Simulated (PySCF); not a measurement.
Caution: the restricted solution is unstable towards spin-unrestricted or complex orbitals, so a lower solution exists.

Level of theory: B3LYP-D3(BJ)/def2-TZVP (PySCF).

```python
import json, numpy as np
from pyscf import gto, dft
from fastk import lowrank_exchange
atoms = """
C     -0.460011     0.057043     0.001538
C      0.739056    -0.777951     0.220056
Cl     2.165818     0.106986    -0.137579
H     -1.103894    -0.509540    -0.684000
H     -1.013873     0.039937     0.949826
H     -0.327098     1.083526    -0.349842
"""
def scf(charge, spin, dm0=None):
    mol = gto.M(atom=atoms, basis='def2-tzvp', ecp={}, charge=charge, spin=spin, verbose=4, max_memory=1680)
    mf = dft.KS(mol, xc='b3lyp').density_fit(auxbasis="def2-universal-jkfit")
    mf.disp = 'd3bj'
    mf.grids.level = 3
    mf.conv_tol = 1e-8
    mf.max_cycle = 60
    mf.kernel(dm0)
    if not mf.converged:
        mf = mf.newton().run(mf.mo_coeff, mf.mo_occ).undo_soscf()
    return mf
mf = scf(0, 0)
lowrank_exchange(mf)  # same exchange matrices as the stock routine, built faster for response steps
e, occ = np.ravel(mf.mo_energy), np.ravel(mf.mo_occ)
ev = 27.211386245988
occupied, empty = np.sort(e[occ > 0]) * ev, np.sort(e[occ == 0]) * ev
print("highest occupied levels (eV):", np.round(occupied[-6:], 3))
print("lowest empty levels (eV):", np.round(empty[:6], 3))
res = dict(converged=bool(mf.converged), energy=mf.e_tot, dispersion=float(mf.get_dispersion()) if mf.do_disp() else 0.0, nlc=bool(mf.do_nlc()), nao=mf.mol.nao, cycles=mf.cycles,
           occupied=occupied[-8:].tolist(), empty=empty[:8].tolist(), dipole=mf.dip_moment().tolist(), s2=float(mf.spin_square()[0]),
           mulliken=mf.mulliken_pop(verbose=3)[1].tolist(), meta_lowdin=mf.mulliken_meta(verbose=3)[1].tolist())
mf.grids = dft.gen_grid.Grids(mf.mol).set(level=1).build()  # coarser grid for the response steps
res["stable_to_uks"] = bool(mf.stability(internal=False, external=True, return_status=True)[3])
json.dump(res, open("result.json", "w"))
```

Output (fastk is a local helper that only speeds up exchange builds; the second block of atomic charges is the meta-Löwdin one):

```
nuclear repulsion = 87.6363083866268
number of shells = 47
number of NR pGTOs = 179
number of NR cGTOs = 117
basis = def2-tzvp
ecp = {}

******** <class 'pyscf.df.df_jk.DFRKS'> ********
method = DFRKS
initial guess = minao
damping factor = 0
level_shift factor = 0
DIIS = <class 'pyscf.scf.diis.CDIIS'>
diis_start_cycle = 1
diis_space = 8
diis_damp = 0
SCF conv_tol = 1e-08
SCF conv_tol_grad = None
SCF max_cycles = 60
direct_scf = False
XC library pyscf.dft.libxc version 7.1.2
    S. Lehtola, C. Steigemann, M. J. T. Oliveira, and M. A. L. Marques,  SoftwareX 7, 1–5 (2018)
XC functionals = b3lyp
    P. J. Stephens, F. J. Devlin, C. F. Chabalowski, and M. J. Frisch,  J. Phys. Chem. 98, 11623 (1994)
radial grids:
    Treutler-Ahlrichs [JCP 102, 346 (1995); DOI:10.1063/1.469408] (M4) radial grids

becke partition: Becke, JCP 88, 2547 (1988); DOI:10.1063/1.454033
grids dens level: 3
symmetrized grids: False
small_rho_cutoff = 0
Initial guess from minao.
tot grids = 76544
******** <class 'pyscf.df.df.DF'> ********
auxbasis = def2-universal-jkfit
Calc dispersion correction with DFTD3.
Parameters: xc=b3lyp, version=d3bj, atm=False
init E= -538.302177068171
  HOMO = -0.240607046103975  LUMO = -0.138269106730259  gap/eV = 2.78476
cycle= 1 E= -538.143532274781  delta_E= 0.159  |g|= 0.307  |ddm|= 1.89
  HOMO = -0.232622613834991  LUMO = -0.110591879183264  gap/eV = 3.32063
cycle= 2 E= -538.133812002236  delta_E= 0.00972  |g|= 0.37  |ddm|= 0.519
  HOMO = -0.222275701715528  LUMO = -0.0938589645950358  gap/eV = 3.49440
cycle= 3 E= -538.164889083165  delta_E= -0.0311  |g|= 0.0781  |ddm|= 0.308
  HOMO = -0.237209848439118  LUMO = -0.106132060495952  gap/eV = 3.56681
cycle= 4 E= -538.166242235455  delta_E= -0.00135  |g|= 0.0336  |ddm|= 0.138
  HOMO = -0.235474388340457  LUMO = -0.103154435877354  gap/eV = 3.60061
cycle= 5 E= -538.166545921717  delta_E= -0.000304  |g|= 0.00574  |ddm|= 0.0286
  HOMO = -0.234731024846937  LUMO = -0.102526438087594  gap/eV = 3.59747
cycle= 6 E= -538.166554732997  delta_E= -8.81e-06  |g|= 0.00155  |ddm|= 0.00924
  HOMO = -0.234910205883065  LUMO = -0.102688976870759  gap/eV = 3.59792
cycle= 7 E= -538.166555265314  delta_E= -5.32e-07  |g|= 0.000224  |ddm|= 0.00201
  HOMO = -0.234901714880511  LUMO = -0.102676308080383  gap/eV = 3.59804
cycle= 8 E= -538.166555278088  delta_E= -1.28e-08  |g|= 7.61e-05  |ddm|= 0.000279
  HOMO = -0.234907997269879  LUMO = -0.102681421717815  gap/eV = 3.59807
cycle= 9 E= -538.16655527974  delta_E= -1.65e-09  |g|= 1.23e-05  |ddm|= 0.000127
  HOMO = -0.234907506437693  LUMO = -0.102680712489267  gap/eV = 3.59807
Extra cycle  E= -538.16655527974  delta_E=    0  |g|= 1.33e-05  |ddm|= 2.88e-05
converged SCF energy = -538.16655527974
highest occupied levels (eV): [-12.652 -12.2   -11.571  -9.933  -9.309  -6.392]
lowest empty levels (eV): [-2.794  0.933  1.169  2.557  2.766  3.46 ]
Calc dispersion correction with DFTD3.
Parameters: xc=b3lyp, version=d3bj, atm=False
Dipole moment(X, Y, Z, Debye): -1.49893,  1.50676, -0.42121
 ** Mulliken atomic charges  **
charge of    0C =     -0.22448
charge of    1C =     -0.14237
charge of    2Cl =     -0.01241
charge of    3H =      0.14080
charge of    4H =      0.14082
charge of    5H =      0.09763
 ** Mulliken atomic charges  **
charge of    0C =     -0.34541
charge of    1C =     -0.13184
charge of    2Cl =      0.05154
charge of    3H =      0.15967
charge of    4H =      0.16023
charge of    5H =      0.10580
tot grids = 24096
rhf_real2complex: lowest eigs of H = [0.05804177 0.18018569 0.20780867]
<class 'pyscf.df.df_jk.DFRKS'> wavefunction is stable in the real -> complex stability analysis
rhf_external: lowest eigs of H = [-0.00625287  0.15749309  0.16110018]
<class 'pyscf.df.df_jk.DFRKS'> wavefunction has an RHF/RKS -> UHF/UKS instability
```

Cost: about 16 core-seconds (a rough figure).
